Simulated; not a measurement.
**SiH₅ (doublet): correlated methods under varied settings at distance H1–H2 along a hydrogen transfer = 0.745 Å**

Aim: run SiH₅ (doublet) at one geometry under a spread of methods and options, and see what each costs and gives.

The runs use an electronic-structure code, Gaussian basis; the settings change from run to run.

5 further runs of the same task are left out: 2 that didn't finish, 3 set aside as unsound or not needed.

### 1 What is computed

The geometry derives from fragments relaxed apart (PBE0/def2-TZVP) and kept rigid, so it is no stationary point. A hydrogen atom is moved between rigid fragments.

6 atoms, charge 0, spin multiplicity 2.

Atoms are counted from 1 here; the program's logs count them from 0.

Bond lengths: H1–H2 0.745 Å, Si3–H4 1.486 Å, Si3–H5 1.486 Å, Si3–H6 1.486 Å. Angles: H4–Si3–H5 111.3°, H4–Si3–H6 111.3°, H5–Si3–H6 111.3°.

### 2 HF/6-31G

in.yaml reads:

```yaml
crystal:
  periodic: [false, false, false]
  atoms:
    - {symbol: H, position_ang: [-2.723399, 0.000000, -0.000001]}
    - {symbol: H, position_ang: [-1.978399, 0.000000, -0.000001]}
    - {symbol: Si, position_ang: [0.108601, 0.000000, 0.000000]}
    - {symbol: H, position_ang: [0.558574, -1.416253, 0.000000]}
    - {symbol: H, position_ang: [0.558575, 0.708126, -1.226511]}
    - {symbol: H, position_ang: [0.558574, 0.708127, 1.226511]}
basis:
  gaussian: {orbitals: 6-31G}
magnetization: {spin_polarized: true, initial_magnetization: 1}
hamiltonian: {xc: hf}
output: {forces: true, orbitals: {seedname: orbitals}}
```

Launch:

```console
$ dft run in.yaml --threads 1 --pin off --events-out ev --progress --plain --max-ram 2393MiB
```

Output:

```text
Functional definition: HF
  name "HF"
  cite "Fock, Z. Phys. 61, 126 (1930) doi:10.1007/BF01340294"
  parent pbe
  exchange = exact_x
  correlation = 0
300 factors; integrals over basis functions are off by at most 9.2e-4 eV
mean field evaluation 1: about -7936.2751 eV, gradient 6.4e0 eV
mean field evaluation 2: about -7936.2762 eV, gradient 6.4e0 eV
mean field evaluation 4: about -7936.8175 eV, gradient 5.9e-1 eV
mean field evaluation 8: about -7936.8266 eV, gradient 5.8e-3 eV
mean field -7936.82656182 eV, -291.6729963728 hartree, gradient 1.8e-5 eV, S^2 0.761831; 0 other end points of the search recorded, 0 dependent functions left out
the calculation of the forces begins
reference -7936.82656182 eV, -291.6729963728 hartree; 10, 9 occupied and 13, 14 virtual orbitals, 300 factors
Total energy: -7936.82656182 eV, -291.6729963728 hartree
Atom 0 at    -2.723399     0.000000    -0.000001 Å, force    -0.473153    -0.000000    -0.000000 eV/Å
Atom 1 at    -1.978399     0.000000    -0.000001 Å, force    -0.689634     0.000000    -0.000000 eV/Å
Atom 2 at     0.108601     0.000000     0.000000 Å, force     0.967853     0.000002     0.000000 eV/Å
Atom 3 at     0.558574    -1.416253     0.000000 Å, force     0.064979    -0.136081     0.000000 eV/Å
Atom 4 at     0.558575     0.708126    -1.226511 Å, force     0.064978     0.068039    -0.117848 eV/Å
Atom 5 at     0.558574     0.708127     1.226511 Å, force     0.064978     0.068039     0.117848 eV/Å
Dipole moment:    -0.079527    -0.000000    -0.000000 e Å
```

Wall time 0.18 s (1 thread of Arm Neoverse V2, shared host).

From the report: ⟨S²⟩ of the determinant 0.762 (pure doublet: 0.75).

### 3 CASCI(9,5)/6-31G

Changes to in.yaml since step 2:

```diff
@@ -10,5 +10,6 @@
 basis:
-  gaussian: {orbitals: 6-31G}
-magnetization: {spin_polarized: true, initial_magnetization: 1}
-hamiltonian: {xc: hf}
-output: {forces: true, orbitals: {seedname: orbitals}}
+  gaussian: {orbitals: 6-31G, fitting: {mean_field: def2-universal-jkfit}}
+magnetization: {spin_polarized: false, initial_magnetization: 1}
+correlation: {active_space: {window: {electrons: 9, orbitals: 5}, fixed_orbitals: true}}
+scf: {lower_state_search: off}
+output: {forces: true}
```

Launched as before.

Output (excerpt; [...] marks lines left out):

```text
Functional definition: HF
  name "HF"
  cite "Fock, Z. Phys. 61, 126 (1930) doi:10.1007/BF01340294"
  parent pbe
[...]
218 factors; integrals over basis functions are off by at most 8.2e-2 eV
[...]
mean field -7936.76132896 eV, -291.6705991092 hartree, gradient 2.0e-6 eV, S^2 0.750000; 0 other end points of the search recorded, 0 dependent functions left out
reference -7936.76132896 eV, -291.6705991092 hartree; 10, 9 occupied and 13, 14 virtual orbitals, 218 factors
state -7936.76132896 eV, -291.6705991092 hartree
[...]
Total energy: -7936.76132896 eV, -291.6705991092 hartree
Atom 0 at    -2.723399     0.000000    -0.000001 Å, force    -0.297693    -0.000000    -0.000000 eV/Å
Atom 1 at    -1.978399     0.000000    -0.000001 Å, force    -0.993829     0.000000    -0.000000 eV/Å
Atom 2 at     0.108601     0.000000     0.000000 Å, force     1.030281     0.000002     0.000000 eV/Å
Atom 3 at     0.558574    -1.416253     0.000000 Å, force     0.087081    -0.139064     0.000000 eV/Å
Atom 4 at     0.558575     0.708126    -1.226511 Å, force     0.087080     0.069531    -0.120432 eV/Å
Atom 5 at     0.558574     0.708127     1.226511 Å, force     0.087080     0.069531     0.120432 eV/Å
Dipole moment:    -0.069712    -0.000000    -0.000000 e Å
Checks for a lower state left out: starts, cluster_reference, orbital_swaps, neighbouring_geometries, increment
```

It took 0.09 s on 1 thread of Arm Neoverse V2, shared host.

From the report: 4 determinants; active occupations 2.00, 2.00, 2.00, 2.00, 1.00. With so small a space the active step adds no correlation: the energy is the mean field's.

### 4 BCCD on ROHF/6-31G

Changes to in.yaml since step 3:

```diff
@@ -10,6 +10,4 @@
 basis:
-  gaussian: {orbitals: 6-31G, fitting: {mean_field: def2-universal-jkfit}}
+  gaussian: {orbitals: 6-31G}
 magnetization: {spin_polarized: false, initial_magnetization: 1}
-correlation: {active_space: {window: {electrons: 9, orbitals: 5}, fixed_orbitals: true}}
-scf: {lower_state_search: off}
-output: {forces: true}
+correlation: {method: bccd, electrons: outside_noble_gas, diis_vectors: 12}
```

Launched as before.

Output (excerpt; [...] marks lines left out):

```text
Functional definition: HF
  name "HF"
  cite "Fock, Z. Phys. 61, 126 (1930) doi:10.1007/BF01340294"
  parent pbe
[...]
300 factors; integrals over basis functions are off by at most 9.2e-4 eV
[...]
mean field -7936.76109076 eV, -291.6705903555 hartree, gradient 7.8e-6 eV, S^2 0.750000; 0 other end points of the search recorded, 0 dependent functions left out
[...]
5 core orbitals not correlated: weight in the atoms' cores, before any rotation towards them, 1.000 or more for the frozen orbitals, at most 0.000 for the correlated occupied ones
reference -7936.76109076 eV, -291.6705903555 hartree; 5, 4 occupied and 13, 14 virtual orbitals, 300 factors
second order -1.85223062 eV of doubles, -0.03006365 eV of singles
cycle   1  -2.39040518 eV  change   -5.1e-1 eV  update   5.8e-2
[...]
cycle   9  -2.63291515 eV  change    7.5e-6 eV  update   6.7e-6
Total energy: -7939.39400591 eV, -291.7673482025 hartree
```

Wall time 0.36 s (1 thread of Arm Neoverse V2, shared host).

From the report: correlation -2.6329 eV; largest double amplitude 0.04.

### 5 CCSD(T) on UHF/def2-SVP

Changes to in.yaml since step 4:

```diff
@@ -10,4 +10,4 @@
 basis:
-  gaussian: {orbitals: 6-31G}
-magnetization: {spin_polarized: false, initial_magnetization: 1}
-correlation: {method: bccd, electrons: outside_noble_gas, diis_vectors: 12}
+  gaussian: {orbitals: def2-SVP, point_charges: [{charge: 0.50, position_ang: [4.489, 0.885, 0.648]}]}
+magnetization: {spin_polarized: true, initial_magnetization: 1}
+correlation: {method: ccsd_t, electrons: outside_noble_gas}
```

Same command.

Output (excerpt; [...] marks lines left out):

```text
Functional definition: HF
  name "HF"
  cite "Fock, Z. Phys. 61, 126 (1930) doi:10.1007/BF01340294"
  parent pbe
[...]
429 factors; integrals over basis functions are off by at most 9.5e-4 eV
[...]
mean field -7936.00662084 eV, -291.6428640976 hartree, gradient 2.1e-6 eV, S^2 0.761089; 1 other end points of the search recorded, 0 dependent functions left out
5 core orbitals not correlated: weight in the atoms' cores, before any rotation towards them, 1.000 or more for the frozen orbitals, at most 0.000 for the correlated occupied ones
reference -7936.00662084 eV, -291.6428640976 hartree; 5, 4 occupied and 33, 34 virtual orbitals, 429 factors
second order -3.38354154 eV of doubles, -0.00000000 eV of singles
cycle   1  -4.05229097 eV  change   -6.7e-1 eV  update   5.8e-2
[...]
cycle  10  -4.30883148 eV  change   -1.9e-6 eV  update   2.6e-6
perturbative correction -0.07008225 eV, -0.0025754752 hartree
Total energy: -7940.38553458 eV, -291.8037862090 hartree
```

Wall time 0.61 s (1 thread of Arm Neoverse V2, shared host).

From the report: ⟨S²⟩ of the determinant 0.761 (pure doublet: 0.75); correlation -4.3789 eV; T1 0.012; largest double amplitude 0.04.

### 6 CASSCF(5,5)/cc-pVDZ

Changes to in.yaml since step 5:

```diff
@@ -10,4 +10,5 @@
 basis:
-  gaussian: {orbitals: def2-SVP, point_charges: [{charge: 0.50, position_ang: [4.489, 0.885, 0.648]}]}
-magnetization: {spin_polarized: true, initial_magnetization: 1}
-correlation: {method: ccsd_t, electrons: outside_noble_gas}
+  gaussian: {orbitals: cc-pVDZ}
+magnetization: {spin_polarized: false, initial_magnetization: 1}
+correlation: {active_space: {window: {electrons: 5, orbitals: 5}}}
+output: {forces: true}
```

The command is unchanged.

Output (excerpt; [...] marks lines left out):

```text
Functional definition: HF
  name "HF"
  cite "Fock, Z. Phys. 61, 126 (1930) doi:10.1007/BF01340294"
  parent pbe
[...]
395 factors; integrals over basis functions are off by at most 1.3e-3 eV
[...]
mean field -7938.37559059 eV, -291.7299221300 hartree, gradient 1.5e-6 eV, S^2 0.750000; 0 other end points of the search recorded, 0 dependent functions left out
reference -7938.37559059 eV, -291.7299221300 hartree; 10, 9 occupied and 33, 34 virtual orbitals, 395 factors
state -7939.24485518 eV, -291.7618670144 hartree
[...]
the orbitals are reached from a further start. From the first start the search ends at -7939.01588466 eV, -291.7534525030 hartree
[...]
WARN: the results are in doubt because the forces break the atoms' symmetry
Total energy: -7939.24485518 eV, -291.7618670144 hartree
Atom 0 at    -2.723399     0.000000    -0.000001 Å, force    -1.855045     0.000818     0.001417 eV/Å
Atom 1 at    -1.978399     0.000000    -0.000001 Å, force     0.597941    -0.000181    -0.000313 eV/Å
Atom 2 at     0.108601     0.000000     0.000000 Å, force     0.925047    -0.199895    -0.346231 eV/Å
Atom 3 at     0.558574    -1.416253     0.000000 Å, force     0.069394    -0.023656    -0.006355 eV/Å
Atom 4 at     0.558575     0.708126    -1.226511 Å, force     0.069393     0.006324    -0.023663 eV/Å
Atom 5 at     0.558574     0.708127     1.226511 Å, force     0.193270     0.216590     0.375145 eV/Å
Dipole moment:    -0.048672     0.010239     0.017734 e Å
In doubt: the forces break the atoms' symmetry
```

Run time: 1 s. Hardware: 1 thread of Arm Neoverse V2, shared host.

From the report: 100 determinants; active occupations 1.98, 1.98, 1.00, 0.02, 0.02. Mind the lines of doubt at the end of the log.

### 7 CISDT/6-31G

Changes to in.yaml since step 6:

```diff
@@ -10,5 +10,5 @@
 basis:
-  gaussian: {orbitals: cc-pVDZ}
+  gaussian: {orbitals: 6-31G, point_charges: [{charge: -1.00, position_ang: [3.595, 0.666, -0.956]}]}
 magnetization: {spin_polarized: false, initial_magnetization: 1}
-correlation: {active_space: {window: {electrons: 5, orbitals: 5}}}
-output: {forces: true}
+correlation: {active_space: {ras: {orbitals: [4, 1, 13], electrons: 9, max_holes: 3, max_particles: 3}, fixed_orbitals: true}}
+scf: {lower_state_search: off}
```

Same command.

Output:

```text
Functional definition: HF
  name "HF"
  cite "Fock, Z. Phys. 61, 126 (1930) doi:10.1007/BF01340294"
  parent pbe
  exchange = exact_x
  correlation = 0
these checks for a lower state are left out or cut short: stability, starts, cluster_reference, orbital_swaps, neighbouring_geometries, increment
300 factors; integrals over basis functions are off by at most 9.2e-4 eV
mean field evaluation 1: about -7936.3907 eV, gradient 7.9e0 eV
mean field evaluation 2: about -7936.3920 eV, gradient 7.9e0 eV
mean field evaluation 4: about -7936.8753 eV, gradient 3.0e-1 eV
mean field evaluation 8: about -7936.8771 eV, gradient 5.4e-7 eV
mean field -7936.87712291 eV, -291.6748544583 hartree, gradient 8.4e-6 eV, S^2 0.750000; 0 other end points of the search recorded, 0 dependent functions left out
reference -7936.87712291 eV, -291.6748544583 hartree; 10, 9 occupied and 13, 14 virtual orbitals, 300 factors
state -7939.43368174 eV, -291.7688062627 hartree
Total energy: -7939.43368174 eV, -291.7688062627 hartree
Checks for a lower state left out: stability, starts, cluster_reference, orbital_swaps, neighbouring_geometries, increment
```

It took 0.97 s on 1 thread of Arm Neoverse V2, shared host.

From the report: 123,830 determinants.

### 8 NEVPT4(SD)(3,2)/6-31G*

Changes to in.yaml since step 7:

```diff
@@ -10,5 +10,5 @@
 basis:
-  gaussian: {orbitals: 6-31G, point_charges: [{charge: -1.00, position_ang: [3.595, 0.666, -0.956]}]}
+  gaussian: {orbitals: "6-31G*"}
 magnetization: {spin_polarized: false, initial_magnetization: 1}
-correlation: {active_space: {ras: {orbitals: [4, 1, 13], electrons: 9, max_holes: 3, max_particles: 3}, fixed_orbitals: true}}
-scf: {lower_state_search: off}
+hamiltonian: {pseudopotentials: {relativity: scalar}}
+correlation: {method: fic_nevpt4_sd, electrons: valence, active_space: {window: {electrons: 3, orbitals: 2}}}
```

Same command.

Output:

```text
Functional definition: HF
  name "HF"
  cite "Fock, Z. Phys. 61, 126 (1930) doi:10.1007/BF01340294"
  parent pbe
  exchange = exact_x
  correlation = 0
325 factors; integrals over basis functions are off by at most 1.0e-3 eV
mean field evaluation 1: about -7951.9566 eV, gradient 9.1e0 eV
mean field evaluation 2: about -7951.9773 eV, gradient 9.2e0 eV
mean field evaluation 4: about -7952.6164 eV, gradient 4.6e-1 eV
mean field evaluation 8: about -7952.6201 eV, gradient 2.5e-2 eV
mean field -7952.62014371 eV, -292.2533998018 hartree, gradient 2.8e-6 eV, S^2 0.750000; 0 other end points of the search recorded, 0 dependent functions left out
reference -7952.62014371 eV, -292.2533998018 hartree; 10, 9 occupied and 19, 20 virtual orbitals, 325 factors
state -7952.62014371 eV, -292.2533998018 hartree
state -7952.62014371 eV, -292.2533998018 hartree; corrected -7955.84422968 eV, -292.3718827758 hartree
WARN: 1 active orbitals are nearly empty or full. The corrections depend on them more than the energy does, and are more stable in an active space without them
Total energy: -7955.84422968 eV, -292.3718827758 hartree
Relativity: scalar
```

Run time: 0.42 s. Hardware: 1 thread of Arm Neoverse V2, shared host.

From the report: 2 determinants; active occupations 2.00, 1.00. The report marks this result as in doubt.

### 9 MRCISD+Q(1,8)/6-31G

Changes to in.yaml since step 8:

```diff
@@ -10,5 +10,4 @@
 basis:
-  gaussian: {orbitals: "6-31G*"}
+  gaussian: {orbitals: 6-31G}
 magnetization: {spin_polarized: false, initial_magnetization: 1}
-hamiltonian: {pseudopotentials: {relativity: scalar}}
-correlation: {method: fic_nevpt4_sd, electrons: valence, active_space: {window: {electrons: 3, orbitals: 2}}}
+correlation: {method: fic_mrcisd_q, electrons: valence, active_space: {window: {electrons: 1, orbitals: 8}}}
```

Same command.

Output (excerpt; [...] marks lines left out):

```text
Functional definition: HF
  name "HF"
  cite "Fock, Z. Phys. 61, 126 (1930) doi:10.1007/BF01340294"
  parent pbe
[...]
300 factors; integrals over basis functions are off by at most 9.2e-4 eV
[...]
mean field -7936.76109076 eV, -291.6705903555 hartree, gradient 7.8e-6 eV, S^2 0.750000; 0 other end points of the search recorded, 0 dependent functions left out
reference -7936.76109076 eV, -291.6705903555 hartree; 10, 9 occupied and 13, 14 virtual orbitals, 300 factors
state -7936.76109076 eV, -291.6705903555 hartree
contracted CI cycle   1: correlation 0.00000000 eV, 0.0000000000 hartree, residual 1.10e1 eV
contracted CI cycle   2: correlation -2.40833124 eV, -0.0885045408 hartree, residual 1.86e0 eV
contracted CI cycle   3: correlation -2.50723879 eV, -0.0921393260 hartree, residual 4.50e-1 eV
contracted CI cycle   4: correlation -2.51203706 eV, -0.0923156593 hartree, residual 9.64e-2 eV
contracted CI cycle   5: correlation -2.51223264 eV, -0.0923228468 hartree, residual 2.60e-2 eV
contracted CI cycle   6: correlation -2.51224727 eV, -0.0923233844 hartree, residual 6.56e-3 eV
contracted CI cycle   7: correlation -2.51224817 eV, -0.0923234175 hartree, residual 1.67e-3 eV
contracted CI cycle   8: correlation -2.51224823 eV, -0.0923234197 hartree, residual 5.60e-4 eV
state -7936.76109076 eV, -291.6705903555 hartree; corrected -7939.43507598 eV, -291.7688574999 hartree
WARN: 7 active orbitals are nearly empty or full. The corrections depend on them more than the energy does, and are more stable in an active space without them
Total energy: -7939.43507598 eV, -291.7688574999 hartree
```

It took 1.1 s on 1 thread of Arm Neoverse V2, shared host.

From the report: 6 determinants; active occupations 1.00, 0.00, 0.00, 0.00, 0.00, 0.00, 0.00, 0.00. The report marks this result as in doubt.

### 10 The runs in one table

Where basis and cores are those of an earlier FCI/6-31G run (-7939.4290 eV), and the state is the same kind, the miss against it is given. † marks a result that the program doubts.

| level | correlated | functions | energy (eV) | from FCI (meV) | time |
| --- | --- | --- | --- | --- | --- |
| HF/6-31G |  | 23 | -7936.8266 | 2602.4 | 0.18 s |
| CASCI(9,5)/6-31G |  | 23 | -7936.7613 | 2667.6 | 0.09 s |
| BCCD on ROHF/6-31G | outside noble gas | 23 | -7939.3940 | 35.0 | 0.36 s |
| CCSD(T) on UHF/def2-SVP (beside a point charge) | outside noble gas | 43 | -7940.3855 |  | 0.61 s |
| CASSCF(5,5)/cc-pVDZ † |  | 43 | -7939.2449 |  | 1 s |
| CISDT/6-31G (beside a point charge) | valence | 23 | -7939.4337 |  | 0.97 s |
| NEVPT4(SD)(3,2)/6-31G* (relativity set) † | valence | 29 | -7955.8442 |  | 0.42 s |
| MRCISD+Q(1,8)/6-31G † | valence | 23 | -7939.4351 |  | 1.1 s |

### 11 What came out

| quantity | value |
| --- | --- |
| runs | 8 |
| quickest | CASCI(9,5)/6-31G, 0.09 s |
| slowest | MRCISD+Q(1,8)/6-31G †, 1.1 s |

**Reading.** Total energies in different bases, with other cores or another treatment of relativity can't be set against each other. MRCISD+Q(1,8)/6-31G † took 12 times as long as CASCI(9,5)/6-31G; the jobs differ in more than the method. Hartree-Fock, CASSCF and CASCI lack dynamic correlation by design.
